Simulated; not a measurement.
# CO2 with CH3F: structure and interaction energy

Aim: relax the pair, then compute its interaction energy with counterpoise at many levels, up to CCSD(T).

Method: PBE0-D4 structure, single points in def2-TZVPPD; program: unnamed code, Gaussian basis.

Levels: PBE-D4, revPBE-D4, BLYP-D4, r2SCAN-D4, B97M-V, PBE0-D4, B3LYP-D4, HSE06-D4, wB97X-V, wB97M-V, B2PLYP, Hartree-Fock, MP2, CCSD, CCSD(T). The reference is CCSD(T) extrapolated to the basis limit.

Correlated methods freeze the cores. B3LYP uses VWN-RPA correlation. B2PLYP carries no dispersion term here.

176 further runs of the same task are left out: 176 set aside as unsound or not needed. Runs told in other sessions of the task aren't counted.

## Step 1: Starting geometry

The pair, from a GFN2-xTB docking trial: 8 atoms, charge 0, spin multiplicity 1.

Atoms are counted from 1 here; the program's logs count them from 0.

Bond lengths: O1–C2 1.145 Å, C2–O3 1.143 Å, C4–F5 1.367 Å, C4–H6 1.090 Å, C4–H7 1.090 Å, C4–H8 1.090 Å. Angles: O1–C2–O3 179.2°, F5–C4–H6 108.0°, F5–C4–H7 107.9°, F5–C4–H8 107.9°, H6–C4–H7 111.1°, H6–C4–H8 110.9°, H7–C4–H8 111.0°.

As a file:

```xyz
8
charge 0, multiplicity 1
O    -0.93070   -0.32840   -1.65810
C    -0.04450   -0.01100   -2.31010
O     0.83090    0.30350   -2.97430
C    -0.02530    0.00390    1.43620
F     1.00020    0.05410    0.53300
H     0.30880   -0.58170    2.29290
H    -0.87840   -0.46690    0.94790
H    -0.26100    1.02650    1.73240
```

Atoms 1 to 3 are fragment A (CO2), the rest fragment B (CH3F).

## Step 2: A first relaxation in a small basis

Contents of pre/in.yaml:

```yaml
crystal:
  periodic: [false, false, false]
  atoms:
    - {symbol: O, position_ang: [-0.930700, -0.328400, -1.658100]}
    - {symbol: C, position_ang: [-0.044500, -0.011000, -2.310100]}
    - {symbol: O, position_ang: [0.830900, 0.303500, -2.974300]}
    - {symbol: C, position_ang: [-0.025300, 0.003900, 1.436200]}
    - {symbol: F, position_ang: [1.000200, 0.054100, 0.533000]}
    - {symbol: H, position_ang: [0.308800, -0.581700, 2.292900]}
    - {symbol: H, position_ang: [-0.878400, -0.466900, 0.947900]}
    - {symbol: H, position_ang: [-0.261000, 1.026500, 1.732400]}
basis:
  gaussian: {orbitals: def2-SVP}
hamiltonian: {xc: pbe, dispersion: d4}
relax: {f_tol: 0.03, max_steps: 250}
```

Command:

```bash
$ dft run in.yaml --threads 4 --pin off --events-out ev --progress --plain --max-ram 9574MiB
```

The program printed, shortened:

```text
Functional definition: PBE
  name "PBE"
  cite "Perdew, Burke & Ernzerhof, Phys. Rev. Lett. 77, 3865 (1996) doi:10.1103/PhysRevLett.77.3865"
  parent pbe
[...]
924 factors; their error is unknown
[...]
mean field -8917.96286786 eV, -327.7290905813 hartree, gradient 4.0e-5 eV, S^2 0.000000; 0 other end points of the search recorded, 0 dependent functions left out
[...]
reference -8917.96289226 eV, -327.7290914784 hartree; 20, 20 occupied and 65, 65 virtual orbitals, 924 factors
relax step   1: F+E_penalty+E_count = -8918.05201071 eV  Δ(F+E_penalty+E_count) = +0.000e0 eV  max|allowed force component| = 2.738e0 eV/Å  Δτ_max = 0.0000 Å  (25 SCF iters, accepted)
[...]
Atom 0 at    -1.062315    -0.431333    -1.695379 Å, force    -0.001592    -0.005910    -0.002133 eV/Å
Atom 1 at    -0.038853    -0.099398    -2.169702 Å, force    -0.005007     0.008679     0.009839 eV/Å
Atom 2 at     0.965256     0.226441    -2.680545 Å, force     0.007640    -0.002875    -0.007921 eV/Å
Atom 3 at    -0.008543     0.050535     1.347152 Å, force     0.015971     0.008238     0.002452 eV/Å
Atom 4 at     0.914171     0.312909     0.346624 Å, force    -0.015165    -0.004271     0.018398 eV/Å
Atom 5 at     0.393857    -0.725587     2.034444 Å, force    -0.007922     0.014779    -0.014325 eV/Å
Atom 6 at    -0.953978    -0.312809     0.892261 Å, force     0.002327     0.001683     0.005639 eV/Å
Atom 7 at    -0.209595     0.979242     1.925044 Å, force     0.003748    -0.020323    -0.011949 eV/Å
Dipole moment:    -0.202113    -0.054663     0.297841 e Å
```

Wall time 8 s (4 threads of Arm Neoverse V1, shared host).

Along the way: (the energy doesn't fall at every step)

```
step  energy from step 1 (eV)  largest force component (eV/Å)
   1                   0.0000                          2.7380
   2                  -0.1601                          0.1721
   3                  -0.1389                          1.6035
   4                  -0.1728                          0.0868
   5                  -0.1722                          0.3184
   6                  -0.1750                          0.0599
   7                  -0.1755                          0.0412
   8                  -0.1757                          0.0301
   9                  -0.1760                          0.0347
  10                  -0.1761                          0.0203
```

Distances of close pairs at the start and the end, largest changes first:

```
 bond  before (Å)  after (Å)  change (Å)
O1–C2       1.145      1.176      +0.031
C2–O3       1.143      1.173      +0.030
C4–H6       1.090      1.112      +0.022
C4–H8       1.090      1.112      +0.022
C4–H7       1.090      1.110      +0.020
C4–F5       1.367      1.386      +0.019
```

## Step 3: Relaxation at PBE0-D4

Contents of relax/in.yaml:

```yaml
crystal:
  periodic: [false, false, false]
  atoms:
    - {symbol: O, position_ang: [-1.062315, -0.431333, -1.695379]}
    - {symbol: C, position_ang: [-0.038853, -0.099398, -2.169702]}
    - {symbol: O, position_ang: [0.965256, 0.226441, -2.680545]}
    - {symbol: C, position_ang: [-0.008543, 0.050535, 1.347152]}
    - {symbol: F, position_ang: [0.914171, 0.312909, 0.346624]}
    - {symbol: H, position_ang: [0.393857, -0.725587, 2.034444]}
    - {symbol: H, position_ang: [-0.953978, -0.312809, 0.892261]}
    - {symbol: H, position_ang: [-0.209595, 0.979242, 1.925044]}
basis:
  gaussian: {orbitals: def2-TZVP}
hamiltonian: {xc: pbe0, dispersion: d4}
relax: {f_tol: 0.005, max_steps: 200}
```

Command:

```bash
$ dft run in.yaml --threads 4 --pin off --events-out ev --progress --plain --max-ram 9574MiB
```

The program printed, shortened:

```text
Functional definition: PBE0
  name "PBE0"
  cite "Adamo & Barone, J. Chem. Phys. 110, 6158 (1999) doi:10.1063/1.478522"
[... 2 set-up lines as earlier in the session ...]
[...]
950 factors; their error is unknown
[...]
mean field -8928.61924094 eV, -328.1207050690 hartree, gradient 2.8e-5 eV, S^2 0.000000; 0 other end points of the search recorded, 0 dependent functions left out
[...]
Atom 4 at     0.887374     0.312394     0.395039 Å, force     0.000517     0.000356     0.001209 eV/Å
Atom 5 at     0.401744    -0.713039     2.063637 Å, force     0.000754    -0.000429     0.000405 eV/Å
Atom 6 at    -0.948286    -0.303683     0.961196 Å, force     0.000820     0.000465     0.001368 eV/Å
Atom 7 at    -0.193741     0.971218     1.966292 Å, force     0.000372     0.000656     0.000680 eV/Å
Dipole moment:    -0.225303    -0.062712     0.310967 e Å
```

Wall time 13 s (4 threads of Arm Neoverse V1, shared host).

Relaxation path:

```
step  energy from step 1 (eV)  largest force component (eV/Å)
   1                   0.0000                          1.6338
   2                  -0.0598                          0.1713
   3                  -0.0620                          0.0765
   4                  -0.0622                          0.0657
   5                  -0.0623                          0.0084
   6                  -0.0623                          0.0034
```

Distances of close pairs at the start and the end, largest changes first:

```
 bond  before (Å)  after (Å)  change (Å)
C4–H8       1.112      1.092      -0.020
C4–H6       1.112      1.092      -0.020
C4–H7       1.110      1.091      -0.019
O1–C2       1.176      1.158      -0.018
C2–O3       1.173      1.155      -0.017
C4–F5       1.386      1.381      -0.005
```

The shortest distance between the fragments is O1–H7, 2.76 Å; measured against covalent radii the tightest is C2–F5, 2.84 Å.

Counterpoise needs three runs a level at this geometry: the pair (ab), and each fragment in the basis of the whole pair, with ghost atoms in place of the other (a, b).

## Step 4: PBE-D4/def2-TZVPPD

Contents of ab/in.yaml:

```yaml
crystal:
  periodic: [false, false, false]
  atoms:
    - {symbol: O, position_ang: [-1.048620, -0.432671, -1.793233]}
    - {symbol: C, position_ang: [-0.039446, -0.104396, -2.256751]}
    - {symbol: O, position_ang: [0.957944, 0.219060, -2.742247]}
    - {symbol: C, position_ang: [-0.016968, 0.051116, 1.405967]}
    - {symbol: F, position_ang: [0.887374, 0.312394, 0.395039]}
    - {symbol: H, position_ang: [0.401744, -0.713039, 2.063637]}
    - {symbol: H, position_ang: [-0.948286, -0.303683, 0.961196]}
    - {symbol: H, position_ang: [-0.193741, 0.971218, 1.966292]}
basis:
  gaussian: {orbitals: "def2-TZVPPD.json"}
hamiltonian: {xc: pbe, dispersion: d4}
```

Contents of a/in.yaml:

```yaml
crystal:
  periodic: [false, false, false]
  atoms:
    - {symbol: O, position_ang: [-1.048620, -0.432671, -1.793233]}
    - {symbol: C, position_ang: [-0.039446, -0.104396, -2.256751]}
    - {symbol: O, position_ang: [0.957944, 0.219060, -2.742247]}
basis:
  gaussian:
    orbitals: "def2-TZVPPD.json"
    ghost_atoms:
      - {symbol: C, position_ang: [-0.016968, 0.051116, 1.405967]}
      - {symbol: F, position_ang: [0.887374, 0.312394, 0.395039]}
      - {symbol: H, position_ang: [0.401744, -0.713039, 2.063637]}
      - {symbol: H, position_ang: [-0.948286, -0.303683, 0.961196]}
      - {symbol: H, position_ang: [-0.193741, 0.971218, 1.966292]}
hamiltonian: {xc: pbe, dispersion: d4}
```

Contents of b/in.yaml:

```yaml
crystal:
  periodic: [false, false, false]
  atoms:
    - {symbol: C, position_ang: [-0.016968, 0.051116, 1.405967]}
    - {symbol: F, position_ang: [0.887374, 0.312394, 0.395039]}
    - {symbol: H, position_ang: [0.401744, -0.713039, 2.063637]}
    - {symbol: H, position_ang: [-0.948286, -0.303683, 0.961196]}
    - {symbol: H, position_ang: [-0.193741, 0.971218, 1.966292]}
basis:
  gaussian:
    orbitals: "def2-TZVPPD.json"
    ghost_atoms:
      - {symbol: O, position_ang: [-1.048620, -0.432671, -1.793233]}
      - {symbol: C, position_ang: [-0.039446, -0.104396, -2.256751]}
      - {symbol: O, position_ang: [0.957944, 0.219060, -2.742247]}
hamiltonian: {xc: pbe, dispersion: d4}
```

The basis file named in the input lies beside it (Basis Set Exchange, JSON).

Each run has its own folder and the same command.

Command:

```bash
$ dft run in.yaml --threads 4 --pin off --events-out ev --progress --plain --max-ram 9574MiB
```

Output in ab, shortened:

```text
[... 4 set-up lines as earlier in the session ...]
[...]
1090 factors; their error is unknown
[...]
mean field -8928.90189899 eV, -328.1310925607 hartree, gradient 7.7e-5 eV, S^2 0.000000; 0 other end points of the search recorded, 0 dependent functions left out
reference -8928.90196005 eV, -328.1310948047 hartree; 20, 20 occupied and 225, 225 virtual orbitals, 1090 factors
Total energy: -8928.99271671 eV, -328.1344300503 hartree
```

a printed, shortened:

```text
[... 4 set-up lines as earlier in the session ...]
[...]
1046 factors; their error is unknown
[...]
mean field -5128.78593447 eV, -188.4794066758 hartree, gradient 4.4e-5 eV, S^2 0.000000; 0 other end points of the search recorded, 0 dependent functions left out
reference -5128.78598153 eV, -188.4794084053 hartree; 11, 11 occupied and 234, 234 virtual orbitals, 1046 factors
Total energy: -5128.81272315 eV, -188.4803911417 hartree
```

Log of b, shortened:

```text
[... 4 set-up lines as earlier in the session ...]
[...]
1068 factors; their error is unknown
[...]
mean field -3800.05971219 eV, -139.6496186501 hartree, gradient 7.3e-5 eV, S^2 0.000000; 0 other end points of the search recorded, 0 dependent functions left out
reference -3800.05975263 eV, -139.6496201361 hartree; 9, 9 occupied and 236, 236 virtual orbitals, 1068 factors
Total energy: -3800.08836555 eV, -139.6506716416 hartree
```

Times: 1.8 s (ab), 1.5 s (a), 1.3 s (b) on 4 threads of Arm Neoverse V1, shared host.

E(ab) − E(a) − E(b) = -92 meV.

## Step 5: r2SCAN-D4/def2-TZVPPD

Each input of step 4 (ab, a, b) changes in the same lines:

```diff
-hamiltonian: {xc: pbe, dispersion: d4}
+hamiltonian: {xc: r2scan, dispersion: d4}
```

One command serves all of them, each in its own folder.

Command:

```bash
$ dft run in.yaml --threads 4 --pin off --events-out ev --progress --plain --max-ram 9574MiB
```

ab printed, shortened:

```text
Functional definition: r2SCAN
  name "r2SCAN"
  cite "Furness, Kaplan, Ning, Perdew & Sun, J. Phys. Chem. Lett. 11, 8208 (2020) doi:10.1021/acs.jpclett.0c02405"
  cite "Furness, Kaplan, Ning, Perdew & Sun, J. Phys. Chem. Lett. 11, 9248 (2020) doi:10.1021/acs.jpclett.0c03077"
  parent r2scan
[...]
1090 factors; their error is unknown
[...]
mean field -8933.96390061 eV, -328.3171176891 hartree, gradient 1.3e-5 eV, S^2 0.000000; 0 other end points of the search recorded, 0 dependent functions left out
reference -8933.96392078 eV, -328.3171184302 hartree; 20, 20 occupied and 225, 225 virtual orbitals, 1090 factors
Total energy: -8933.98915443 eV, -328.3180457498 hartree
```

a printed, shortened:

```text
[... 5 set-up lines as earlier in the session ...]
[...]
1046 factors; their error is unknown
[...]
mean field -5131.52661632 eV, -188.5801248760 hartree, gradient 1.5e-5 eV, S^2 0.000000; 0 other end points of the search recorded, 0 dependent functions left out
reference -5131.52663249 eV, -188.5801254703 hartree; 11, 11 occupied and 234, 234 virtual orbitals, 1046 factors
Total energy: -5131.53268955 eV, -188.5803480631 hartree
```

b printed, shortened:

```text
[... 5 set-up lines as earlier in the session ...]
[...]
1068 factors; their error is unknown
[...]
mean field -3802.34475519 eV, -139.7335924312 hartree, gradient 2.4e-5 eV, S^2 0.000000; 0 other end points of the search recorded, 0 dependent functions left out
reference -3802.34476754 eV, -139.7335928851 hartree; 9, 9 occupied and 236, 236 virtual orbitals, 1068 factors
Total energy: -3802.35151204 eV, -139.7338407412 hartree
```

Wall times: 3.4 s (ab), 2.5 s (a), 2.6 s (b) on 4 threads of Arm Neoverse V1, shared host.

E(ab) − E(a) − E(b) = -105 meV.

## Step 6: PBE0-D4/def2-TZVPPD

ab/in.yaml, as its differences from that of step 5:

```diff
@@ -13,2 +13,3 @@
   gaussian: {orbitals: "def2-TZVPPD.json"}
-hamiltonian: {xc: r2scan, dispersion: d4}
+hamiltonian: {xc: pbe0, dispersion: d4}
+output: {orbitals: {seedname: orbitals}}
```

a/in.yaml, as its differences from that of step 5:

```diff
@@ -15,2 +15,2 @@
       - {symbol: H, position_ang: [-0.193741, 0.971218, 1.966292]}
-hamiltonian: {xc: r2scan, dispersion: d4}
+hamiltonian: {xc: pbe0, dispersion: d4}
```

b/in.yaml, as its differences from that of step 5:

```diff
@@ -15,2 +15,2 @@
       - {symbol: O, position_ang: [0.957944, 0.219060, -2.742247]}
-hamiltonian: {xc: r2scan, dispersion: d4}
+hamiltonian: {xc: pbe0, dispersion: d4}
```

Each run has its own folder and the same command.

Command:

```bash
$ dft run in.yaml --threads 4 --pin off --events-out ev --progress --plain --max-ram 9574MiB
```

Output in ab, shortened:

```text
[... 5 set-up lines as earlier in the session ...]
[...]
1090 factors; their error is unknown
[...]
mean field -8928.76005897 eV, -328.1258800361 hartree, gradient 3.9e-5 eV, S^2 0.000000; 0 other end points of the search recorded, 0 dependent functions left out
reference -8928.76010277 eV, -328.1258816459 hartree; 20, 20 occupied and 225, 225 virtual orbitals, 1090 factors
Total energy: -8928.83701984 eV, -328.1287082958 hartree
```

a printed, shortened:

```text
[... 5 set-up lines as earlier in the session ...]
[...]
1046 factors; their error is unknown
[...]
mean field -5128.45571688 eV, -188.4672714031 hartree, gradient 2.9e-5 eV, S^2 0.000000; 0 other end points of the search recorded, 0 dependent functions left out
reference -5128.45575033 eV, -188.4672726326 hartree; 11, 11 occupied and 234, 234 virtual orbitals, 1046 factors
Total energy: -5128.47750189 eV, -188.4680719875 hartree
```

b printed, shortened:

```text
[... 5 set-up lines as earlier in the session ...]
[...]
1068 factors; their error is unknown
[...]
mean field -3800.24326347 eV, -139.6563640350 hartree, gradient 5.9e-5 eV, S^2 0.000000; 0 other end points of the search recorded, 0 dependent functions left out
reference -3800.24329196 eV, -139.6563650822 hartree; 9, 9 occupied and 236, 236 virtual orbitals, 1068 factors
Total energy: -3800.26635205 eV, -139.6572125247 hartree
```

Wall times: 2.4 s (ab), 1.7 s (a), 1.6 s (b) on 4 threads of Arm Neoverse V1, shared host.

E(ab) − E(a) − E(b) = -93 meV.

Fields of ab:

The fields below are evaluated on a grid from the run's orbitals.

Frontier orbitals at PBE0-D4/def2-TZVPPD, with the share of their density that lies nearest to each atom:

```
orbital  energy (eV)                                   lies on
 HOMO-1       -10.06  F5 52 %; H6, H8 about 18 % each; C4 10 %
   HOMO       -10.06                 F5 49 %; H7 24 %; C4 11 %
   LUMO        -0.03  O1, O3 about 24 % each; C2 22 %; F5 10 %
```

ELF in a plane through or near 6 of the atoms.

Ten even steps from ' ' (0.00) to '@' (1.00):
```
                                                        
                                                        
                                                        
              ..              ..                        
        ..--==++==..      ..--==--                      
        --**####**::    ..==++**++..                    
      ::**%%%%%%%%==..  --##%%%%**..                    
      --##%%**..##++..  ++%%++++**::::--::              
      --**%%##==##++::  ++%%%%**##--++**--..            
      ..==**##**====--  ..++**++--++--##==..            
        ..--++..++++**::      ==++++::++::              
          ..--**######**..  --@@@@@@++::                
          ..--****::++%%::  ++@@@@@@##..                
          ..--####++**%%--  --@@@@@@##..                
          ..::**%%%%%%##::    %%@@@@**                  
            ..==**##**==..    ==%%**--                  
              ..::::::..        ..                      
                                                        
                                                        
                                                        
```
The map spans 10.7 Å across and 7.5 Å up, centred on the molecule. Atoms in the plane (x, y in Å): O1 (-1.8, -1.2), C2 (-2.3, -0.1), O3 (-2.8, 0.9), C4 (1.4, 0.0), F5 (0.4, 0.9), H7 (1.0, -1.0).

log10 of the density (e/Å³) in the same plane.

Values, 10 rows by 14 columns:
```
-4.0 -4.0 -4.0 -4.0 -4.0 -4.0 -4.0 -4.0 -4.0 -4.0 -4.0 -4.0 -4.0 -4.0
-4.0 -4.0 -3.4 -3.0 -3.1 -3.6 -3.5 -3.0 -3.1 -3.7 -4.0 -4.0 -4.0 -4.0
-4.0 -3.2 -1.9 -1.2 -1.4 -2.2 -1.9 -1.2 -1.4 -2.3 -3.2 -3.7 -4.0 -4.0
-3.9 -2.6 -0.9  0.3 -0.1 -1.3 -0.8  0.5 -0.1 -1.3 -2.0 -2.8 -4.0 -4.0
-3.8 -2.4 -0.6  0.9  0.3 -0.8 -0.6  0.9  0.3 -0.2 -1.0 -2.1 -3.6 -4.0
-4.0 -2.9 -1.4 -0.3  1.2 -0.2 -1.4 -0.8  0.3  0.2 -0.9 -2.1 -3.6 -4.0
-4.0 -3.6 -2.1 -0.8  0.6  0.7 -1.0 -1.0  0.3 -0.5 -1.7 -2.7 -4.0 -4.0
-4.0 -4.0 -2.7 -1.5 -0.2 -0.1 -1.4 -1.8 -1.2 -1.6 -2.8 -3.8 -4.0 -4.0
-4.0 -4.0 -3.4 -2.4 -1.7 -1.7 -2.4 -2.9 -2.6 -2.9 -3.7 -4.0 -4.0 -4.0
-4.0 -4.0 -4.0 -3.6 -3.1 -3.1 -3.7 -4.0 -3.9 -4.0 -4.0 -4.0 -4.0 -4.0
```
The map spans 10.7 Å across and 7.5 Å up, centred on the molecule. Atoms in the plane (x, y in Å): O1 (-1.8, -1.2), C2 (-2.3, -0.1), O3 (-2.8, 0.9), C4 (1.4, 0.0), F5 (0.4, 0.9), H7 (1.0, -1.0).

On the surface of density 0.002 e/bohr³ the electrostatic potential runs from -0.90 V near F5 to 1.33 V near C2.

## Step 7: B3LYP-D4/def2-TZVPPD

ab/in.yaml, as its differences from that of step 6:

```diff
@@ -13,3 +13,2 @@
   gaussian: {orbitals: "def2-TZVPPD.json"}
-hamiltonian: {xc: pbe0, dispersion: d4}
-output: {orbitals: {seedname: orbitals}}
+hamiltonian: {xc: {name: B3LYP}, dispersion: d4}
```

a/in.yaml, as its differences from that of step 6:

```diff
@@ -15,2 +15,2 @@
       - {symbol: H, position_ang: [-0.193741, 0.971218, 1.966292]}
-hamiltonian: {xc: pbe0, dispersion: d4}
+hamiltonian: {xc: {name: B3LYP}, dispersion: d4}
```

b/in.yaml, as its differences from that of step 6:

```diff
@@ -15,2 +15,2 @@
       - {symbol: O, position_ang: [0.957944, 0.219060, -2.742247]}
-hamiltonian: {xc: pbe0, dispersion: d4}
+hamiltonian: {xc: {name: B3LYP}, dispersion: d4}
```

Each run has its own folder and the same command.

Command:

```bash
$ dft run in.yaml --threads 4 --pin off --events-out ev --progress --plain --max-ram 9574MiB
```

ab printed, shortened:

```text
Functional definition: B3LYP
  name "B3LYP"
  cite "Stephens, Devlin, Chabalowski & Frisch, J. Phys. Chem. 98, 11623 (1994) doi:10.1021/j100096a001"
  cite "Becke, Phys. Rev. A 38, 3098 (1988) doi:10.1103/PhysRevA.38.3098"
  cite "Lee, Yang & Parr, Phys. Rev. B 37, 785 (1988) doi:10.1103/PhysRevB.37.785"
  cite "Vosko, Wilk & Nusair, Can. J. Phys. 58, 1200 (1980) doi:10.1139/p80-159"
[...]
1090 factors; their error is unknown
[...]
mean field -8938.45489526 eV, -328.4821586984 hartree, gradient 7.4e-5 eV, S^2 0.000000; 0 other end points of the search recorded, 0 dependent functions left out
reference -8938.45519523 eV, -328.4821697220 hartree; 20, 20 occupied and 225, 225 virtual orbitals, 1090 factors
Total energy: -8938.59735307 eV, -328.4873939263 hartree
```

a printed, shortened:

```text
[... 6 set-up lines as earlier in the session ...]
[...]
1046 factors; their error is unknown
[...]
mean field -5133.99153583 eV, -188.6707089974 hartree, gradient 4.0e-5 eV, S^2 0.000000; 0 other end points of the search recorded, 0 dependent functions left out
reference -5133.99175629 eV, -188.6707170989 hartree; 11, 11 occupied and 234, 234 virtual orbitals, 1046 factors
Total energy: -5134.03514833 eV, -188.6723117271 hartree
```

Output in b, shortened:

```text
[... 6 set-up lines as earlier in the session ...]
[...]
1068 factors; their error is unknown
[...]
mean field -3804.42000157 eV, -139.8098563292 hartree, gradient 1.6e-5 eV, S^2 0.000000; 0 other end points of the search recorded, 0 dependent functions left out
reference -3804.42021560 eV, -139.8098641945 hartree; 9, 9 occupied and 236, 236 virtual orbitals, 1068 factors
Total energy: -3804.46593172 eV, -139.8115442312 hartree
```

Times: 2.4 s (ab), 1.9 s (a), 1.8 s (b) on 4 threads of Arm Neoverse V1, shared host.

Interaction energy, ab − a − b: -96 meV.

(Part 1 of 4 ends here.)
